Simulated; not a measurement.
# SiH₂ (singlet): one geometry, many settings at distance Si1–H2 = 2.789 Å, part 2 of 2

Gaussian basis; the settings change from run to run.

### 9 BCCD on RHF/cc-pVDZ

The input, in.yaml:

```yaml
crystal:
  periodic: [false, false, false]
  atoms:
    - {symbol: Si, position_ang: [0.000000, -0.101076, 0.030229]}
    - {symbol: H, position_ang: [0.000000, 1.850178, -1.962540]}
    - {symbol: H, position_ang: [0.000000, 0.966228, 1.120241]}
basis:
  gaussian: {orbitals: cc-pVDZ}
magnetization: {spin_polarized: false}
correlation: {method: bccd, electrons: valence}
```

On the command line:

```console
$ dft run in.yaml --threads 1 --pin off --events-out ev --progress --plain --max-ram 2393MiB
```

Output:

```text
Functional definition: HF
  name "HF"
  cite "Fock, Z. Phys. 61, 126 (1930) doi:10.1007/BF01340294"
  parent pbe
  exchange = exact_x
  correlation = 0
273 factors; integrals over basis functions are off by at most 1.0e-3 eV
mean field evaluation 1: about -7887.3956 eV, gradient 1.2e1 eV
mean field evaluation 2: about -7887.3964 eV, gradient 1.2e1 eV
mean field evaluation 4: about -7888.4384 eV, gradient 9.8e-1 eV
mean field evaluation 8: about -7888.4488 eV, gradient 1.0e-3 eV
mean field evaluation 16: about -7888.4488 eV, gradient 1.2e-6 eV
mean field evaluation 32: about -7882.6746 eV, gradient 4.7e-3 eV
mean field -7888.44877048 eV, -289.8951453326 hartree, gradient 1.2e-6 eV, S^2 0.000000; 0 other end points of the search recorded, 0 dependent functions left out; unrestricted orbitals would lower it
unrestricted determinant -7889.52510601 eV, -289.9346999337 hartree, S^2 0.8799
5 core orbitals not correlated: weight in the atoms' cores, before any rotation towards them, 1.000 or more for the frozen orbitals, at most 0.000 for the correlated occupied ones
reference -7888.44877048 eV, -289.8951453326 hartree; 3, 3 occupied and 20, 20 virtual orbitals, 273 factors
second order -2.64347515 eV of doubles, -0.00000000 eV of singles
cycle   1  -3.31518254 eV  change   -6.7e-1 eV  update   1.2e-1
cycle   2  -3.72818906 eV  change   -4.1e-1 eV  update   6.4e-2
cycle   3  -3.88229896 eV  change   -1.5e-1 eV  update   3.8e-2
cycle   4  -3.85466769 eV  change    2.8e-2 eV  update   1.2e-2
cycle   5  -3.87159785 eV  change   -1.7e-2 eV  update   6.0e-3
cycle   6  -3.87133275 eV  change    2.7e-4 eV  update   2.3e-3
cycle   7  -3.86731812 eV  change    4.0e-3 eV  update   1.2e-3
cycle   8  -3.86916212 eV  change   -1.8e-3 eV  update   3.8e-4
cycle   9  -3.86886496 eV  change    3.0e-4 eV  update   1.4e-4
cycle  10  -3.86873725 eV  change    1.3e-4 eV  update   4.9e-5
cycle  11  -3.86874176 eV  change   -4.5e-6 eV  update   1.2e-5
cycle  12  -3.86873777 eV  change    4.0e-6 eV  update   4.0e-6
cycle  13  -3.86873662 eV  change    1.1e-6 eV  update   1.3e-6
Total energy: -7892.31750711 eV, -290.0373187812 hartree
```

Run time: 0.33 s. Hardware: 1 thread of Arm Neoverse V1, shared host.

From the report: correlation -3.8687 eV; largest double amplitude 0.36.

### 10 CCSD(T) on UHF/def2-mTZVP

in.yaml: that of step 9 with these lines changed.

```diff
@@ -7,4 +7,4 @@
 basis:
-  gaussian: {orbitals: cc-pVDZ}
-magnetization: {spin_polarized: false}
-correlation: {method: bccd, electrons: valence}
+  gaussian: {orbitals: def2-mTZVP}
+magnetization: {spin_polarized: true, initial_magnetization: 0}
+correlation: {method: ccsd_t, electrons: all}
```

Launched as before.

Output:

```text
Functional definition: HF
  name "HF"
  cite "Fock, Z. Phys. 61, 126 (1930) doi:10.1007/BF01340294"
  parent pbe
  exchange = exact_x
  correlation = 0
255 factors; integrals over basis functions are off by at most 7.8e-4 eV
mean field evaluation 1: about -7887.4571 eV, gradient 8.0e0 eV
mean field evaluation 2: about -7887.4572 eV, gradient 8.0e0 eV
mean field evaluation 4: about -7888.4079 eV, gradient 7.2e-1 eV
mean field evaluation 8: about -7888.4185 eV, gradient 1.9e-4 eV
mean field evaluation 16: about -7889.3856 eV, gradient 1.7e0 eV
mean field evaluation 32: about -7889.4572 eV, gradient 2.1e-1 eV
mean field evaluation 64: about -7889.4596 eV, gradient 4.7e-3 eV
mean field evaluation 96: about -7889.4541 eV, gradient 1.3e-1 eV
mean field evaluation 128: about -7889.2914 eV, gradient 2.0e-6 eV
mean field evaluation 160: about -7889.4594 eV, gradient 1.0e-2 eV
mean field evaluation 192: about -7888.6094 eV, gradient 5.7e0 eV
mean field evaluation 224: about -7887.0823 eV, gradient 5.9e-2 eV
mean field evaluation 256: about -7887.2230 eV, gradient 1.7e0 eV
mean field evaluation 288: about -7889.2908 eV, gradient 4.9e-2 eV
mean field evaluation 320: about -7889.2870 eV, gradient 1.3e-1 eV
mean field evaluation 352: about -7885.8027 eV, gradient 2.5e-2 eV
mean field evaluation 384: about -7888.4185 eV, gradient 9.0e-2 eV
mean field evaluation 416: about -7889.2910 eV, gradient 7.5e-2 eV
mean field evaluation 448: about -7887.6661 eV, gradient 7.6e0 eV
mean field evaluation 480: about -7887.0803 eV, gradient 4.4e-1 eV
mean field evaluation 512: about -7886.6065 eV, gradient 3.7e-2 eV
mean field -7889.45940382 eV, -289.9322854226 hartree, gradient 3.2e-6 eV, S^2 0.843330; 19 other end points of the search recorded, 0 dependent functions left out
determinant -7889.45940382 eV, -289.9322854226 hartree, with singles and doubles -7892.61084664 eV, -290.0480988102 hartree
determinant -7889.29140126 eV, -289.9261114427 hartree, with singles and doubles -7892.20405123 eV, -290.0331493548 hartree
determinant -7887.15934905 eV, -289.8477599690 hartree, with singles and doubles -7890.33688870 eV, -289.9645323975 hartree
determinant -7887.08235616 eV, -289.8449305324 hartree, with singles and doubles -7890.13221148 eV, -289.9570106481 hartree
determinant -7886.60659604 eV, -289.8274466707 hartree, with singles and doubles -7889.51068294 eV, -289.9341698958 hartree
determinant -7886.49074629 eV, -289.8231892707 hartree, with singles and doubles -7890.67565814 eV, -289.9769819447 hartree
determinant -7889.45940382 eV, -289.9322854226 hartree, with singles and doubles -7892.70558701 eV, -290.0515804545 hartree
determinant -7889.29140126 eV, -289.9261114427 hartree, with singles and doubles -7892.20711172 eV, -290.0332618255 hartree
determinant -7888.41848191 eV, -289.8940322481 hartree, with singles and doubles -7892.75549953 eV, -290.0534147060 hartree
reference -7889.45940382 eV, -289.9322854226 hartree; 8, 8 occupied and 20, 20 virtual orbitals, 255 factors
second order -2.42640581 eV of doubles, -0.00000000 eV of singles
cycle   1  -3.24618402 eV  change   -8.3e-7 eV  update   2.1e-6
perturbative correction -0.14128043 eV, -0.0051919599 hartree
Total energy: -7892.84686826 eV, -290.0567724447 hartree
```

Run time: 3.5 s. Hardware: 1 thread of Arm Neoverse V1, shared host.

From the report: ⟨S²⟩ of the determinant 0.843 (pure singlet: 0.00); correlation -3.3875 eV; T1 0.052; largest double amplitude 0.33. The determinant is far from a pure spin state, so its energy mixes those of several spin states (harmless only where they are near-degenerate, as at dissociation).

### 11 All runs side by side

Where basis and cores are those of an earlier FCI/cc-pVDZ run (-7892.5274 eV), and the state is the same kind, the miss against it is given. † marks a result that the program doubts.

| level | correlated | functions | energy (eV) | from FCI (meV) | time |
| --- | --- | --- | --- | --- | --- |
| MRCISD+Q(relaxed)(4,6)/cc-pVDZ | all | 28 | -7892.6982 |  | 1.3 s |
| MRCISD+Q(4,3)/cc-pVDZ † | outside noble gas | 28 | -7892.6929 | -165.5 | 0.66 s |
| MRCISD+Q(relaxed)(4,6)/6-31G* | valence | 23 | -7891.5033 |  | 0.75 s |
| NEVPT4(SD)(2,7)/cc-pVDZ (mean of several states) | outside noble gas | 28 | -7890.8335 |  | 1.9 s |
| CASCI(2,5)/cc-pVDZ (mean of several states) |  | 28 | -7888.7871 |  | 0.18 s |
| CISD/def2-SVPD | all | 40 | -7889.7894 |  | 2.5 s |
| CCSDT(Q)/B on RHF/STO-3G † | outside noble gas | 11 | -7798.1266 |  | 0.45 s |
| BCCD on RHF/cc-pVDZ | valence | 28 | -7892.3175 | 209.9 | 0.33 s |
| CCSD(T) on UHF/def2-mTZVP | all | 28 | -7892.8469 |  | 3.5 s |

### 12 Results

The summary covers parts 1 to 2.

| quantity | value |
| --- | --- |
| runs | 9 |
| quickest | CASCI(2,5)/cc-pVDZ (mean of several states), 0.18 s |
| slowest | CCSD(T) on UHF/def2-mTZVP, 3.5 s |

In words: Total energies in different bases, with other cores or another treatment of relativity can't be set against each other. CCSD(T) on UHF/def2-mTZVP took 20 times as long as CASCI(2,5)/cc-pVDZ (mean of several states); the jobs differ in more than the method. Among the correlated runs with a miss given, it spans -166 to +210 meV.
